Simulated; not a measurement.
Rock-salt NaCl, relaxed (plane waves) with several semilocal functionals. Each gives its own volume and its own bulk modulus:

```csv
level,V0 (Å³/atom),bulk modulus (GPa),ln V0,ln B0
LDA,20.392,32.06,3.0151,3.4676
r²SCAN,22.043,27.49,3.0930,3.3138
PBE,23.102,23.62,3.1399,3.1621
```

**Question.** Fit a straight line to ln B0 against ln V0. What does it predict for PBEsol, whose volume is 21.976 Å³/atom?

**Answer.** With x = ln V0 and y = ln B0: means 3.08267 and 3.31450; Σ(Δx Δy) = -0.01907, Σ(Δx²) = 0.007948, so the slope is -2.40. At x = 3.0900 the line gives y = 3.31450 + (-2.40) × (3.0900 − 3.08267) = 3.2969, or 27.03 GPa. The run with PBEsol gives 25.84 GPa, -4.4 % from the line. The rows used scatter about it by up to 2.4 %, while the largest value lies 36 % above the smallest. For comparison, PBE's own equation of state has B′ = 4.6, the slope −d ln B/d ln V at a fixed functional; the two needn't agree, since functionals also differ at one volume.

Measured: 27.6 GPa (measured, 0 K value with the zero-point phonon effect removed; as tabulated in Mejia-Rodriguez and Trickey (2018), arXiv:1807.09216).

The program's density-functional and Hartree–Fock values are scalar-relativistic unless marked +SOC, with PAW data made under PBE.

The program is an electronic-structure code.
